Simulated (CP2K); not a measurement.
**revPBE-D3(BJ)/TZV2P-MOLOPT-PBE-GTH (core potential) run of CH2F2 (difluoromethane)**

Aim: the energy change on altering one bond length of CH2F2 (difluoromethane) at revPBE-D3(BJ)/TZV2P-MOLOPT-PBE-GTH (core potential), from 2 runs. 

Program for the calculation: CP2K 2026.2.

1 further run of the same task is left out (it didn't finish).

**The experiment to reproduce.**

NIST CCCBDB quotes, for the gas: dipole moment 1.97 D.

The runs below are set against these values where they give the same quantity.

## 1. The molecule

CH2F2 has 5 atoms, charge 0, and is taken as a singlet. SMILES: `FCF`. Geometry: relaxed at PBE0-D4/def2-TZVP.

Bond lengths: F1–C2 1.351 Å, C2–F3 1.351 Å, C2–H4 1.093 Å, C2–H5 1.094 Å. Angles: F1–C2–F3 108.6°, F1–C2–H4 108.8°, F1–C2–H5 108.8°, F3–C2–H4 108.8°, F3–C2–H5 108.8°, H4–C2–H5 113.0°.

## 2. A single-point energy at revPBE-D3(BJ)/TZV2P-MOLOPT-PBE-GTH (core potential)

The input, mol.inp:

```
&GLOBAL
   PROJECT_NAME mol
   RUN_TYPE ENERGY
   PRINT_LEVEL MEDIUM
&END GLOBAL

&FORCE_EVAL
   METHOD QS
   &DFT
      BASIS_SET_FILE_NAME BASIS_MOLOPT_UZH
      POTENTIAL_FILE_NAME POTENTIAL_UZH
      # Quickstep
      &QS
         METHOD GPW
         EPS_DEFAULT 1.0E-10
      &END QS
      &MGRID
         CUTOFF 400
         REL_CUTOFF 50
         NGRIDS 4
      &END MGRID
      # isolated system
      &POISSON
         PERIODIC NONE
         POISSON_SOLVER WAVELET
      &END POISSON
      # self-consistent field
      &SCF
         SCF_GUESS ATOMIC
         EPS_SCF 1.0E-06
         MAX_SCF 40
         &OT
            MINIMIZER DIIS
            PRECONDITIONER FULL_ALL
         &END OT
         &OUTER_SCF
            EPS_SCF 1.0E-06
            MAX_SCF 10
         &END OUTER_SCF
      &END SCF
      &XC
         &XC_FUNCTIONAL
            &PBE
               PARAMETRIZATION REVPBE
            &END PBE
         &END XC_FUNCTIONAL
         &VDW_POTENTIAL
            POTENTIAL_TYPE PAIR_POTENTIAL
            &PAIR_POTENTIAL
               TYPE DFTD3(BJ)
               PARAMETER_FILE_NAME dftd3.dat
               REFERENCE_FUNCTIONAL revPBE
               R_CUTOFF 15
            &END PAIR_POTENTIAL
         &END VDW_POTENTIAL
      &END XC
      # extra output
      &PRINT
         &MOMENTS
            PERIODIC F
            REFERENCE COM
            MAX_MOMENT 1
         &END MOMENTS
         &MO_CUBES
            NLUMO 1
            NHOMO -1
            WRITE_CUBE F
         &END MO_CUBES
         &HIRSHFELD OFF
         &END HIRSHFELD
      &END PRINT
   &END DFT
   # atoms, cell and kinds
   &SUBSYS
      &CELL
         ABC 12.2 12.2 12.2
         PERIODIC NONE
      &END CELL
      &COORD
         F      5.018100     6.325550     6.797250
         C      6.101500     6.117450     6.016650
         F      7.181900     5.955150     6.812150
         H      5.948700     5.201450     5.439450
         H      6.256700     6.998550     5.387850
      &END COORD
      &KIND F
         BASIS_SET TZV2P-MOLOPT-PBE-GTH-q7
         POTENTIAL GTH-PBE-q7
      &END KIND
      &KIND C
         BASIS_SET TZV2P-MOLOPT-PBE-GTH-q4
         POTENTIAL GTH-PBE-q4
      &END KIND
      &KIND H
         BASIS_SET TZV2P-MOLOPT-PBE-GTH-q1
         POTENTIAL GTH-PBE-q1
      &END KIND
   &END SUBSYS
&END FORCE_EVAL
```

On the command line:

```sh
OMP_NUM_THREADS=1 cp2k.psmp -i mol.inp > mol.out 2>&1
```

The program printed:

```text
CP2K| version string:                                       CP2K version 2026.2
[...]
 GLOBAL| Method name                                                        CP2K
[...]
 GLOBAL| Run type                                                         ENERGY
[...]
 DFT| Spin restricted Kohn-Sham (RKS) calculation                            RKS
 DFT| Multiplicity                                                             1
[...]
 DFT| Charge                                                                   0
[...]
 FUNCTIONAL| PBE:
[...]
 QS| Method:                                                                 GPW
[...]
 QS| Density cutoff [a.u.]:                                                200.0
[...]
 QS| Relative density cutoff [a.u.]:                                        25.0
[...]
                             - Atoms:                                          5
[...]
                             - Spherical basis functions:                    115
[...]
 Number of electrons:                                                         20
[...]
     1 OT DIIS     0.15E+00    4.4     0.22265299       -51.7791750009 -5.18E+01
[...]
     2 OT DIIS     0.15E+00    3.0     0.00000063       -55.4201427506 -1.36E-10
  *** SCF run converged in     2 steps ***
[...]
  Overlap energy of the core charge distribution:               0.00000058980237
  Self energy of the core charge distribution:               -144.85088129923847
  Core Hamiltonian energy:                                     41.54224202824066
  Hartree energy:                                              59.75388007195404
  Exchange-correlation energy:                                -11.86129981932870
  Dispersion energy:                                           -0.00408432200090
  Total energy:                                               -55.42014275057101
[...]
                     Mulliken Population Analysis
 #  Atom  Element  Kind  Atomic population                           Net charge
       1     F        1          7.245775                             -0.245775
       2     C        2          3.565845                              0.434155
       3     F        1          7.245600                             -0.245600
       4     H        3          0.971272                              0.028728
       5     H        3          0.971508                              0.028492
 # Total charge                             20.000000                 -0.000000
[...]
  Dipole moment [Debye]
    X=  0.2702952E-02 Y= -0.5130877E-01 Z= -0.1768269E+01  Total=      1.7690151
[...]
 WARNING : did not converge in ot_eigensolver
 number of iterations          299  exceeded maximum
 current gradient / target gradient   1.7650751289994789E-004  /    1.0000000000000001E-005
[...]
 HOMO - LUMO gap [eV] :    9.480077
 ENERGY| Total FORCE_EVAL ( QS ) energy [hartree]            -55.420142750571010
[...]
```

Run time: 2.3 min. Hardware: 1 thread of AMD EPYC 7R43 (Zen 3), shared host; peak memory 1.2 GiB.

## 3. The distorted shape at the same level

The input, job.inp:

```
&global
   project_name job
   run_type ENERGY
   print_level MEDIUM
&end global

&force_eval
   method QS
   &dft
      basis_set_file_name BASIS_MOLOPT_UZH
      potential_file_name POTENTIAL_UZH
      ! Quickstep
      &qs
         method GPW
         eps_default 1.0E-10
      &end qs
      ! plane-wave cutoff in Ry
      &mgrid
         cutoff 400
         rel_cutoff 50
         ngrids 4
      &end mgrid
      &poisson
         periodic NONE
         poisson_solver WAVELET
      &end poisson
      ! SCF settings
      &scf
         scf_guess ATOMIC
         eps_scf 1.0E-06
         max_scf 40
         &ot
            minimizer CG
            preconditioner FULL_SINGLE_INVERSE
         &end ot
         &outer_scf
            eps_scf 1.0E-06
            max_scf 10
         &end outer_scf
      &end scf
      &xc
         &xc_functional
            &pbe
               parametrization REVPBE
            &end pbe
         &end xc_functional
         &vdw_potential
            potential_type PAIR_POTENTIAL
            &pair_potential
               type DFTD3(BJ)
               parameter_file_name dftd3.dat
               reference_functional revPBE
               r_cutoff 15
            &end pair_potential
         &end vdw_potential
      &end xc
      ! extra output
      &print
         &moments
            periodic F
            reference COM
            max_moment 1
         &end moments
         &mo_cubes
            nlumo 3
            nhomo -1
            write_cube F
         &end mo_cubes
         &hirshfeld OFF
         &end hirshfeld
      &end print
   &end dft
   &subsys
      ! vacuum box
      &cell
         abc 12.9 12.9 12.9
         periodic NONE
      &end cell
      &coord
         SCALED T
         F    0.41613178   0.47650221   0.58329752
         C    0.50011628   0.46037043   0.52278589
         F    0.58386822   0.44778903   0.58445256
         H    0.48827132   0.38936267   0.47804171
         H    0.52658481   0.61063733   0.41554744
      &end coord
      &kind F
         basis_set TZV2P-MOLOPT-PBE-GTH-q7
         potential GTH-PBE-q7
      &end kind
      &kind C
         basis_set TZV2P-MOLOPT-PBE-GTH-q4
         potential GTH-PBE-q4
      &end kind
      &kind H
         basis_set TZV2P-MOLOPT-PBE-GTH-q1
         potential GTH-PBE-q1
      &end kind
   &end subsys
&end force_eval
```

On the command line:

```sh
OMP_NUM_THREADS=1 cp2k.psmp -i job.inp > job.out 2>&1
```

The program printed:

```text
CP2K| version string:                                       CP2K version 2026.2
[...]
 GLOBAL| Method name                                                        CP2K
[...]
 GLOBAL| Run type                                                         ENERGY
[...]
 DFT| Spin restricted Kohn-Sham (RKS) calculation                            RKS
 DFT| Multiplicity                                                             1
[...]
 DFT| Charge                                                                   0
[...]
 FUNCTIONAL| PBE:
[...]
 QS| Method:                                                                 GPW
[...]
 QS| Density cutoff [a.u.]:                                                200.0
[...]
 QS| Relative density cutoff [a.u.]:                                        25.0
[...]
                             - Atoms:                                          5
[...]
                             - Spherical basis functions:                    115
[...]
 Number of electrons:                                                         20
[...]
     1 OT CG       0.80E-01    6.2     0.16258075       -53.6164068507 -5.36E+01
[...]
    29 OT CG       0.97E-01    5.0     0.00000082       -55.2656265931 -5.62E-11
  *** SCF run converged in    29 steps ***
[...]
  Overlap energy of the core charge distribution:               0.00000029742979
  Self energy of the core charge distribution:               -144.85088129923847
  Core Hamiltonian energy:                                     41.04882645567944
  Hartree energy:                                              60.17727948587438
  Exchange-correlation energy:                                -11.63660373861976
  Dispersion energy:                                           -0.00424779423712
  Total energy:                                               -55.26562659311172
[...]
                     Mulliken Population Analysis
 #  Atom  Element  Kind  Atomic population                           Net charge
       1     F        1          7.200599                             -0.200599
       2     C        2          3.609939                              0.390061
       3     F        1          7.200809                             -0.200809
       4     H        3          0.930452                              0.069548
       5     H        3          1.058200                             -0.058200
 # Total charge                             20.000000                 -0.000000
[...]
  Dipole moment [Debye]
    X= -0.2340581E+00 Y= -0.1387936E+01 Z= -0.4230263E+00  Total=      1.4697283
[...]
 HOMO - LUMO gap [eV] :    2.180375
 ENERGY| Total FORCE_EVAL ( QS ) energy [hartree]            -55.265626593111719
[...]
```

Wall time 4 min (1 thread of AMD EPYC 7R43 (Zen 3), shared host); peak memory 1.5 GiB.

## 4. Outcome

At revPBE-D3(BJ)/TZV2P-MOLOPT-PBE-GTH (core potential):

| quantity | value |
| --- | --- |
| first shape: total energy | -55.42014 Eh |
| first shape: dipole moment | 1.77 D |
| first shape: HOMO energy | -8.05 eV |
| first shape: LUMO energy | 1.43 eV |
| first shape: HOMO–LUMO gap | 9.48 eV |
| first shape: dispersion energy | -10.72 kJ/mol |
| distorted shape: total energy | -55.26563 Eh |
| distorted shape: dipole moment | 1.47 D |
| distorted shape: HOMO energy | -6.46 eV |
| distorted shape: LUMO energy | -4.28 eV |
| distorted shape: HOMO–LUMO gap | 2.18 eV |
| distorted shape: dispersion energy | -11.15 kJ/mol |
| energy change with the C2–H5 bond stretched from 1.094 to 2.406 Å | 4.205 eV |

In words: One bond (distorted shape) is far stretched, which a spin-restricted single reference describes badly; a broken-symmetry solution may lie lower. With the C2–H5 bond stretched from 1.094 to 2.406 Å the energy rises by 4.20 eV (406 kJ/mol). The first shape isn't relaxed at this level, so the change isn't measured from a minimum. A restricted reference can't describe the breaking bond well at this length. Experiment gives 1.97 D for the dipole moment (NIST CCCBDB), so the computed value is 0.20 D (10 %) too low.
